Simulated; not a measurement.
In plane-wave PAW PBEsol, CuCl in the zinc blende structure (F-43m) relaxes to a = 5.290 Å. Cu has 4 nearest neighbours from 2.29 Å (tetrahedral); Cl has 4 nearest neighbours from 2.29 Å (tetrahedral). Against the elements it lies at -0.37 eV/atom, with no fitted shifts.

It is gapped at this level: 0.55 eV (direct). The valence maximum lies at Γ and the conduction minimum at Γ. HSE06 on the same cell gives 2.46 eV. Electrons at the band edge weigh 0.20 mₑ (isotropic).

An equation-of-state fit gives a bulk modulus of 62.7 GPa. The relaxed-ion elastic constants in GPa are C11 = 71.2, C12 = 58.5, C44 = 15.9. The elastic constants imply a Debye temperature near 201 K. Perturbation theory gives ε∞ = 5.59. Born charges are Cu +1.05, Cl -1.05 e. Bader charges are Cu +0.58, Cl -0.58 e.

Measured, for comparison: gap (eV) 3.39 [0 K or low temperature; 2 K; as given in arXiv:1206.3780] against 0.55; HSE06 2.46; a (Å) 5.409 [0 K or low temperature; extrapolated to low temperature; as given in arXiv:1206.3780] against 5.290; B₀ (GPa) 38.1 [temperature not stated; as given in Abhijith M. Gopakumar, M. K. Gupta, R. Mittal et al., Physical Chemistry Chemical Physics (2017), arXiv:1612.07068] against 62.7. The calculation is for a static lattice.

The cell was relaxed with PBEsol under the symmetry of its start. No spin polarisation was allowed. The references are the lowest solids computed at this level, not always the standard phases (solids in place of the gases).

Potentials: the later of the program's two PAW sets.
